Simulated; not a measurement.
# SiP₂ (singlet): SPW92, PBE, r2SCAN, PBE0, B3LYP, CAM-B3LYP, wB97M-V over vertical spin and charge gaps and displaced geometries, cc-pVDZ, part 2 of 3

Gaussian basis; cc-pVDZ, all electrons in the functionals. Earlier steps stand in the parts before.

### Step 15. PBE0, charge 0, triplet

Contents of in.yaml:

```yaml
crystal:
  periodic: [false, false, false]
  atoms:
    - {symbol: P, position_ang: [0.000000, 0.000000, 2.037300]}
    - {symbol: Si, position_ang: [0.000000, 0.000000, 0.000000]}
    - {symbol: P, position_ang: [0.000000, 0.000000, -2.037300]}
basis:
  gaussian: {orbitals: cc-pVDZ}
magnetization: {spin_polarized: true, initial_magnetization: 2}
hamiltonian: {xc: {name: PBE0}}
output: {orbitals: {seedname: orbitals}}
```

The run is started by

```console
dft run in.yaml --threads 1 --pin off --events-out ev --progress --plain --max-ram 2393MiB
```

Output, cut to the lines that bear on the results:

```text
Functional definition: PBE0
  name "PBE0"
  cite "Adamo & Barone, J. Chem. Phys. 110, 6158 (1999) doi:10.1063/1.478522"
  cite "Perdew, Burke & Ernzerhof, Phys. Rev. Lett. 77, 3865 (1996) doi:10.1103/PhysRevLett.77.3865"
  parent pbe
[...]
569 factors; integrals over basis functions are off by at most 7.6e-4 eV
[...]
mean field -26442.37277599 eV, -971.7392762336 hartree, gradient 1.0e-5 eV, S^2 2.146820; 1 other end points of the search recorded, 0 dependent functions left out
reference -26442.37279754 eV, -971.7392770255 hartree; 23, 21 occupied and 31, 33 virtual orbitals, 569 factors
Total energy: -26442.37279754 eV, -971.7392770255 hartree
```

Wall time 2.7 s (1 thread of Arm Neoverse V1, shared host).

From the report: ⟨S²⟩ of the determinant 2.147 (pure triplet: 2.00).

From charge 0, singlet: -28.2 kJ/mol.

### Step 16. PBE0, charge 1, doublet

Edit in.yaml of step 15 so:

```diff
@@ -8,3 +8,4 @@
   gaussian: {orbitals: cc-pVDZ}
-magnetization: {spin_polarized: true, initial_magnetization: 2}
+total_charge: 1
+magnetization: {spin_polarized: true, initial_magnetization: 1}
 hamiltonian: {xc: {name: PBE0}}
```

The command is unchanged.

Output, cut to the lines that bear on the results:

```text
Functional definition: PBE0
  name "PBE0"
  cite "Adamo & Barone, J. Chem. Phys. 110, 6158 (1999) doi:10.1063/1.478522"
  cite "Perdew, Burke & Ernzerhof, Phys. Rev. Lett. 77, 3865 (1996) doi:10.1103/PhysRevLett.77.3865"
  parent pbe
[...]
569 factors; integrals over basis functions are off by at most 7.6e-4 eV
[...]
mean field -26433.29711301 eV, -971.4057517709 hartree, gradient 1.9e-5 eV, S^2 1.497951; 11 other end points of the search recorded, 0 dependent functions left out
reference -26433.29713367 eV, -971.4057525300 hartree; 22, 21 occupied and 32, 33 virtual orbitals, 569 factors
Total energy: -26433.29713367 eV, -971.4057525300 hartree
```

Wall time 14 s (1 thread of Arm Neoverse V1, shared host).

From the report: ⟨S²⟩ of the determinant 1.498 (pure doublet: 0.75). The determinant is far from a pure spin state, so its energy mixes those of several spin states (harmless only where they are near-degenerate, as at dissociation).

From charge 0, singlet: +847.5 kJ/mol.

### Step 17. PBE0, displaced geometry v1

Contents of in.yaml:

```yaml
crystal:
  periodic: [false, false, false]
  atoms:
    - {symbol: P, position_ang: [-0.015433, -0.009008, 2.058940]}
    - {symbol: Si, position_ang: [-0.016266, -0.025151, 0.010487]}
    - {symbol: P, position_ang: [0.031698, 0.034159, -2.069427]}
basis:
  gaussian: {orbitals: cc-pVDZ}
magnetization: {spin_polarized: true, initial_magnetization: 0}
hamiltonian: {xc: {name: PBE0}}
output: {orbitals: {seedname: orbitals}}
```

Same command.

Output, cut to the lines that bear on the results:

```text
Functional definition: PBE0
  name "PBE0"
  cite "Adamo & Barone, J. Chem. Phys. 110, 6158 (1999) doi:10.1063/1.478522"
  cite "Perdew, Burke & Ernzerhof, Phys. Rev. Lett. 77, 3865 (1996) doi:10.1103/PhysRevLett.77.3865"
  parent pbe
[...]
569 factors; integrals over basis functions are off by at most 7.4e-4 eV
[...]
mean field -26442.08456406 eV, -971.7286846404 hartree, gradient 3.9e-6 eV, S^2 1.074536; 13 other end points of the search recorded, 0 dependent functions left out
reference -26442.08458531 eV, -971.7286854215 hartree; 22, 22 occupied and 32, 32 virtual orbitals, 569 factors
Total energy: -26442.08458531 eV, -971.7286854215 hartree
```

It took 66 s on 1 thread of Arm Neoverse V1, shared host.

From the report: ⟨S²⟩ of the determinant 1.075 (pure singlet: 0.00). The determinant is far from a pure spin state, so its energy mixes those of several spin states (harmless only where they are near-degenerate, as at dissociation).

From charge 0, singlet: -0.4 kJ/mol.

Orbitals, density, ELF and potential are computed afterwards from the orbital file.

Frontier orbitals at PBE0/cc-pVDZ (alpha spin), with the share of their density that lies nearest to each atom:

```tsv
orbital	energy (eV)	lies on
HOMO	-7.05	P1, P3 about 47 % each; Si2 6 %
LUMO	-4.51	P1, P3 about 46 % each; Si2 7 %
```

ELF in a plane through or near 3 of the atoms.

Ten even steps from ' ' (0.00) to '@' (0.92):
```
                                                        
            ................................            
        ..::------::::::::::::::::::::------::..        
      ..::==++**++==----==========--==++++++==::..      
      ::==**####**++======++++++====++**##****--::      
    ..--**%%%%%%%%##****************##%%%%%%%%**==..    
    --++##@@@@%%%%########++++##%%####%%%%@@@@%%++--    
    ==##@@@@%%----++%%%%**....**%%%%++--==%%@@@@##==    
  ..++%%@@@@======::%%%%--====..%%%%..--====@@@@%%++..  
  ..++%%@@@@::%%%%::%%##::@@%%  ####..@@%%::@@@@%%++..  
  ..++%%@@@@::%%%%::%%##::@@##  ####..%%##::@@@@%%++..  
  ..++%%@@@@++----::%%%%::**++..%%%%..----==@@@@%%++..  
    ==##@@@@@@====**%%%%++....++%%%%**====@@@@@@##==    
    --++##@@@@%%%%####%%##++++##%%####%%%%@@@@%%++--    
    ..--**%%%%%%##************##******##%%%%%%**--..    
      ::--********++====++++++++++==++********--::      
      ..::==++++++==--======++========++++++==::..      
        ..::----::::::::::------::::::------::..        
            ................................            
                                                        
```
The map spans 9.3 Å across and 5.3 Å up, centred on the molecule. Atoms in the plane (x, y in Å): P1 (2.1, 0.0), Si2 (0.0, 0.0), P3 (-2.1, 0.0).

On the surface of density 0.002 e/bohr³ the electrostatic potential runs from 0.11 V near P1 to 0.63 V near Si2.

The spin density lies nearest to P1, P3 about 45 % each (both signs); Si2 10 % (both signs).

### Step 18. PBE0, displaced geometry v2

Contents of in.yaml:

```yaml
crystal:
  periodic: [false, false, false]
  atoms:
    - {symbol: P, position_ang: [0.084376, 0.005225, 2.032298]}
    - {symbol: Si, position_ang: [-0.080498, 0.013599, 0.006591]}
    - {symbol: P, position_ang: [-0.003878, -0.018825, -2.038889]}
basis:
  gaussian: {orbitals: cc-pVDZ}
magnetization: {spin_polarized: true, initial_magnetization: 0}
hamiltonian: {xc: {name: PBE0}}
output: {orbitals: {seedname: orbitals}}
```

Same command.

Output, cut to the lines that bear on the results:

```text
Functional definition: PBE0
  name "PBE0"
  cite "Adamo & Barone, J. Chem. Phys. 110, 6158 (1999) doi:10.1063/1.478522"
  cite "Perdew, Burke & Ernzerhof, Phys. Rev. Lett. 77, 3865 (1996) doi:10.1103/PhysRevLett.77.3865"
  parent pbe
[...]
569 factors; integrals over basis functions are off by at most 7.6e-4 eV
[...]
mean field -26442.07563958 eV, -971.7283566718 hartree, gradient 2.7e-6 eV, S^2 1.068890; 13 other end points of the search recorded, 0 dependent functions left out
reference -26442.07566108 eV, -971.7283574620 hartree; 22, 22 occupied and 32, 32 virtual orbitals, 569 factors
Total energy: -26442.07566108 eV, -971.7283574620 hartree
```

It took 45 s on 1 thread of Arm Neoverse V1, shared host.

From the report: ⟨S²⟩ of the determinant 1.069 (pure singlet: 0.00). The determinant is far from a pure spin state, so its energy mixes those of several spin states (harmless only where they are near-degenerate, as at dissociation).

From charge 0, singlet: +0.5 kJ/mol.

### Step 19. B3LYP, charge 0, singlet

Contents of in.yaml:

```yaml
crystal:
  periodic: [false, false, false]
  atoms:
    - {symbol: P, position_ang: [0.000000, 0.000000, 2.037300]}
    - {symbol: Si, position_ang: [0.000000, 0.000000, 0.000000]}
    - {symbol: P, position_ang: [0.000000, 0.000000, -2.037300]}
basis:
  gaussian: {orbitals: cc-pVDZ}
magnetization: {spin_polarized: true, initial_magnetization: 0}
hamiltonian: {xc: {name: B3LYP}}
```

Same command.

Output, cut to the lines that bear on the results:

```text
Functional definition: B3LYP
  name "B3LYP"
  cite "Stephens, Devlin, Chabalowski & Frisch, J. Phys. Chem. 98, 11623 (1994) doi:10.1021/j100096a001"
  cite "Becke, Phys. Rev. A 38, 3098 (1988) doi:10.1103/PhysRevA.38.3098"
  cite "Lee, Yang & Parr, Phys. Rev. B 37, 785 (1988) doi:10.1103/PhysRevB.37.785"
  cite "Vosko, Wilk & Nusair, Can. J. Phys. 58, 1200 (1980) doi:10.1139/p80-159"
[...]
569 factors; integrals over basis functions are off by at most 7.6e-4 eV
[...]
mean field -26453.79100864 eV, -972.1588885440 hartree, gradient 1.4e-5 eV, S^2 1.046861; 8 other end points of the search recorded, 0 dependent functions left out
reference -26453.79122109 eV, -972.1588963513 hartree; 22, 22 occupied and 32, 32 virtual orbitals, 569 factors
Total energy: -26453.79122109 eV, -972.1588963513 hartree
```

Wall time 12 s (1 thread of Arm Neoverse V1, shared host).

From the report: ⟨S²⟩ of the determinant 1.047 (pure singlet: 0.00). The determinant is far from a pure spin state, so its energy mixes those of several spin states (harmless only where they are near-degenerate, as at dissociation).

### Step 20. B3LYP, charge 0, triplet

Edit in.yaml of step 19 so:

```diff
@@ -8,3 +8,3 @@
   gaussian: {orbitals: cc-pVDZ}
-magnetization: {spin_polarized: true, initial_magnetization: 0}
+magnetization: {spin_polarized: true, initial_magnetization: 2}
 hamiltonian: {xc: {name: B3LYP}}
```

Same command.

Output, cut to the lines that bear on the results:

```text
Functional definition: B3LYP
  name "B3LYP"
  cite "Stephens, Devlin, Chabalowski & Frisch, J. Phys. Chem. 98, 11623 (1994) doi:10.1021/j100096a001"
  cite "Becke, Phys. Rev. A 38, 3098 (1988) doi:10.1103/PhysRevA.38.3098"
  cite "Lee, Yang & Parr, Phys. Rev. B 37, 785 (1988) doi:10.1103/PhysRevB.37.785"
  cite "Vosko, Wilk & Nusair, Can. J. Phys. 58, 1200 (1980) doi:10.1139/p80-159"
[...]
569 factors; integrals over basis functions are off by at most 7.6e-4 eV
[...]
mean field -26454.02753547 eV, -972.1675807445 hartree, gradient 1.5e-5 eV, S^2 2.096967; 1 other end points of the search recorded, 0 dependent functions left out
reference -26454.02774810 eV, -972.1675885586 hartree; 23, 21 occupied and 31, 33 virtual orbitals, 569 factors
Total energy: -26454.02774810 eV, -972.1675885586 hartree
```

It took 2.6 s on 1 thread of Arm Neoverse V1, shared host.

From the report: ⟨S²⟩ of the determinant 2.097 (pure triplet: 2.00).

From charge 0, singlet: -22.8 kJ/mol.

### Step 21. B3LYP, charge 1, doublet

Edit in.yaml of step 20 so:

```diff
@@ -8,3 +8,4 @@
   gaussian: {orbitals: cc-pVDZ}
-magnetization: {spin_polarized: true, initial_magnetization: 2}
+total_charge: 1
+magnetization: {spin_polarized: true, initial_magnetization: 1}
 hamiltonian: {xc: {name: B3LYP}}
```

Same command.

Output, cut to the lines that bear on the results:

```text
Functional definition: B3LYP
  name "B3LYP"
  cite "Stephens, Devlin, Chabalowski & Frisch, J. Phys. Chem. 98, 11623 (1994) doi:10.1021/j100096a001"
  cite "Becke, Phys. Rev. A 38, 3098 (1988) doi:10.1103/PhysRevA.38.3098"
  cite "Lee, Yang & Parr, Phys. Rev. B 37, 785 (1988) doi:10.1103/PhysRevB.37.785"
  cite "Vosko, Wilk & Nusair, Can. J. Phys. 58, 1200 (1980) doi:10.1139/p80-159"
[...]
569 factors; integrals over basis functions are off by at most 7.6e-4 eV
[...]
mean field -26445.05869759 eV, -971.8379820320 hartree, gradient 1.9e-5 eV, S^2 1.365207; 9 other end points of the search recorded, 0 dependent functions left out
reference -26445.05890027 eV, -971.8379894802 hartree; 22, 21 occupied and 32, 33 virtual orbitals, 569 factors
Total energy: -26445.05890027 eV, -971.8379894802 hartree
```

It took 12 s on 1 thread of Arm Neoverse V1, shared host.

From the report: ⟨S²⟩ of the determinant 1.365 (pure doublet: 0.75). The determinant is far from a pure spin state, so its energy mixes those of several spin states (harmless only where they are near-degenerate, as at dissociation).

From charge 0, singlet: +842.5 kJ/mol.

### Step 22. B3LYP, displaced geometry v1

Contents of in.yaml:

```yaml
crystal:
  periodic: [false, false, false]
  atoms:
    - {symbol: P, position_ang: [-0.015433, -0.009008, 2.058940]}
    - {symbol: Si, position_ang: [-0.016266, -0.025151, 0.010487]}
    - {symbol: P, position_ang: [0.031698, 0.034159, -2.069427]}
basis:
  gaussian: {orbitals: cc-pVDZ}
magnetization: {spin_polarized: true, initial_magnetization: 0}
hamiltonian: {xc: {name: B3LYP}}
```

The command is unchanged.

Output, cut to the lines that bear on the results:

```text
Functional definition: B3LYP
  name "B3LYP"
  cite "Stephens, Devlin, Chabalowski & Frisch, J. Phys. Chem. 98, 11623 (1994) doi:10.1021/j100096a001"
  cite "Becke, Phys. Rev. A 38, 3098 (1988) doi:10.1103/PhysRevA.38.3098"
  cite "Lee, Yang & Parr, Phys. Rev. B 37, 785 (1988) doi:10.1103/PhysRevB.37.785"
  cite "Vosko, Wilk & Nusair, Can. J. Phys. 58, 1200 (1980) doi:10.1139/p80-159"
[...]
569 factors; integrals over basis functions are off by at most 7.4e-4 eV
[...]
mean field -26453.80672731 eV, -972.1594661943 hartree, gradient 6.0e-6 eV, S^2 1.051349; 13 other end points of the search recorded, 0 dependent functions left out
reference -26453.80694043 eV, -972.1594740266 hartree; 22, 22 occupied and 32, 32 virtual orbitals, 569 factors
Total energy: -26453.80694043 eV, -972.1594740266 hartree
```

It took 28 s on 1 thread of Arm Neoverse V1, shared host.

From the report: ⟨S²⟩ of the determinant 1.051 (pure singlet: 0.00). The determinant is far from a pure spin state, so its energy mixes those of several spin states (harmless only where they are near-degenerate, as at dissociation).

From charge 0, singlet: -1.5 kJ/mol.

### Step 23. B3LYP, displaced geometry v2

Contents of in.yaml:

```yaml
crystal:
  periodic: [false, false, false]
  atoms:
    - {symbol: P, position_ang: [0.084376, 0.005225, 2.032298]}
    - {symbol: Si, position_ang: [-0.080498, 0.013599, 0.006591]}
    - {symbol: P, position_ang: [-0.003878, -0.018825, -2.038889]}
basis:
  gaussian: {orbitals: cc-pVDZ}
magnetization: {spin_polarized: true, initial_magnetization: 0}
hamiltonian: {xc: {name: B3LYP}}
```

Launched as before.

Output, cut to the lines that bear on the results:

```text
Functional definition: B3LYP
  name "B3LYP"
  cite "Stephens, Devlin, Chabalowski & Frisch, J. Phys. Chem. 98, 11623 (1994) doi:10.1021/j100096a001"
  cite "Becke, Phys. Rev. A 38, 3098 (1988) doi:10.1103/PhysRevA.38.3098"
  cite "Lee, Yang & Parr, Phys. Rev. B 37, 785 (1988) doi:10.1103/PhysRevB.37.785"
  cite "Vosko, Wilk & Nusair, Can. J. Phys. 58, 1200 (1980) doi:10.1139/p80-159"
[...]
569 factors; integrals over basis functions are off by at most 7.6e-4 eV
[...]
mean field -26453.78687064 eV, -972.1587364754 hartree, gradient 2.8e-6 eV, S^2 1.047563; 13 other end points of the search recorded, 0 dependent functions left out
reference -26453.78708603 eV, -972.1587443909 hartree; 22, 22 occupied and 32, 32 virtual orbitals, 569 factors
Total energy: -26453.78708603 eV, -972.1587443909 hartree
```

It took 28 s on 1 thread of Arm Neoverse V1, shared host.

From the report: ⟨S²⟩ of the determinant 1.048 (pure singlet: 0.00). The determinant is far from a pure spin state, so its energy mixes those of several spin states (harmless only where they are near-degenerate, as at dissociation).

From charge 0, singlet: +0.4 kJ/mol.

### Step 24. CAM-B3LYP, charge 0, singlet

Contents of in.yaml:

```yaml
crystal:
  periodic: [false, false, false]
  atoms:
    - {symbol: P, position_ang: [0.000000, 0.000000, 2.037300]}
    - {symbol: Si, position_ang: [0.000000, 0.000000, 0.000000]}
    - {symbol: P, position_ang: [0.000000, 0.000000, -2.037300]}
basis:
  gaussian: {orbitals: cc-pVDZ}
magnetization: {spin_polarized: true, initial_magnetization: 0}
hamiltonian: {xc: {name: CAM-B3LYP}}
```

Launched as before.

Output, cut to the lines that bear on the results:

```text
Functional definition: CAM-B3LYP
  name "CAM-B3LYP"
  cite "Yanai, Tew & Handy, Chem. Phys. Lett. 393, 51 (2004) doi:10.1016/j.cplett.2004.06.011"
  cite "Iikura, Tsuneda, Yanai & Hirao, J. Chem. Phys. 115, 3540 (2001) doi:10.1063/1.1383587"
  cite "Becke, Phys. Rev. A 38, 3098 (1988) doi:10.1103/PhysRevA.38.3098"
  cite "Lee, Yang & Parr, Phys. Rev. B 37, 785 (1988) doi:10.1103/PhysRevB.37.785"
[...]
569 factors; integrals over basis functions are off by at most 7.6e-4 eV
191 factors; integrals over basis functions are off by at most 1.6e-5 eV
[...]
mean field -26452.38484469 eV, -972.1072129720 hartree, gradient 4.0e-7 eV, S^2 1.118177; 8 other end points of the search recorded, 0 dependent functions left out
reference -26452.38494785 eV, -972.1072167631 hartree; 22, 22 occupied and 32, 32 virtual orbitals, 569 factors
Total energy: -26452.38494785 eV, -972.1072167631 hartree
```

Wall time 13 s (1 thread of Arm Neoverse V1, shared host).

From the report: ⟨S²⟩ of the determinant 1.118 (pure singlet: 0.00). The determinant is far from a pure spin state, so its energy mixes those of several spin states (harmless only where they are near-degenerate, as at dissociation).

### Step 25. CAM-B3LYP, charge 0, triplet

Edit in.yaml of step 24 so:

```diff
@@ -8,3 +8,3 @@
   gaussian: {orbitals: cc-pVDZ}
-magnetization: {spin_polarized: true, initial_magnetization: 0}
+magnetization: {spin_polarized: true, initial_magnetization: 2}
 hamiltonian: {xc: {name: CAM-B3LYP}}
```

Same command.

Output, cut to the lines that bear on the results:

```text
Functional definition: CAM-B3LYP
  name "CAM-B3LYP"
  cite "Yanai, Tew & Handy, Chem. Phys. Lett. 393, 51 (2004) doi:10.1016/j.cplett.2004.06.011"
  cite "Iikura, Tsuneda, Yanai & Hirao, J. Chem. Phys. 115, 3540 (2001) doi:10.1063/1.1383587"
  cite "Becke, Phys. Rev. A 38, 3098 (1988) doi:10.1103/PhysRevA.38.3098"
  cite "Lee, Yang & Parr, Phys. Rev. B 37, 785 (1988) doi:10.1103/PhysRevB.37.785"
[...]
569 factors; integrals over basis functions are off by at most 7.6e-4 eV
191 factors; integrals over basis functions are off by at most 1.6e-5 eV
[...]
mean field -26452.67623698 eV, -972.1179214412 hartree, gradient 2.3e-5 eV, S^2 2.199040; 1 other end points of the search recorded, 0 dependent functions left out
reference -26452.67634010 eV, -972.1179252306 hartree; 23, 21 occupied and 31, 33 virtual orbitals, 569 factors
Total energy: -26452.67634010 eV, -972.1179252306 hartree
```

Run time: 4.1 s. Hardware: 1 thread of Arm Neoverse V1, shared host.

From the report: ⟨S²⟩ of the determinant 2.199 (pure triplet: 2.00).

From charge 0, singlet: -28.1 kJ/mol.

### Step 26. CAM-B3LYP, displaced geometry v2

Contents of in.yaml:

```yaml
crystal:
  periodic: [false, false, false]
  atoms:
    - {symbol: P, position_ang: [0.084376, 0.005225, 2.032298]}
    - {symbol: Si, position_ang: [-0.080498, 0.013599, 0.006591]}
    - {symbol: P, position_ang: [-0.003878, -0.018825, -2.038889]}
basis:
  gaussian: {orbitals: cc-pVDZ}
magnetization: {spin_polarized: true, initial_magnetization: 0}
hamiltonian: {xc: {name: CAM-B3LYP}}
```

Same command.

Output, cut to the lines that bear on the results:

```text
Functional definition: CAM-B3LYP
  name "CAM-B3LYP"
  cite "Yanai, Tew & Handy, Chem. Phys. Lett. 393, 51 (2004) doi:10.1016/j.cplett.2004.06.011"
  cite "Iikura, Tsuneda, Yanai & Hirao, J. Chem. Phys. 115, 3540 (2001) doi:10.1063/1.1383587"
  cite "Becke, Phys. Rev. A 38, 3098 (1988) doi:10.1103/PhysRevA.38.3098"
  cite "Lee, Yang & Parr, Phys. Rev. B 37, 785 (1988) doi:10.1103/PhysRevB.37.785"
[...]
569 factors; integrals over basis functions are off by at most 7.6e-4 eV
191 factors; integrals over basis functions are off by at most 1.5e-5 eV
[...]
mean field -26452.37913069 eV, -972.1070029863 hartree, gradient 6.9e-6 eV, S^2 1.120115; 8 other end points of the search recorded, 0 dependent functions left out
reference -26452.37923533 eV, -972.1070068319 hartree; 22, 22 occupied and 32, 32 virtual orbitals, 569 factors
Total energy: -26452.37923533 eV, -972.1070068319 hartree
```

Run time: 30 s. Hardware: 1 thread of Arm Neoverse V1, shared host.

From the report: ⟨S²⟩ of the determinant 1.120 (pure singlet: 0.00). The determinant is far from a pure spin state, so its energy mixes those of several spin states (harmless only where they are near-degenerate, as at dissociation).

From charge 0, singlet: +0.6 kJ/mol.

(Part 2 of 3 ends here.)
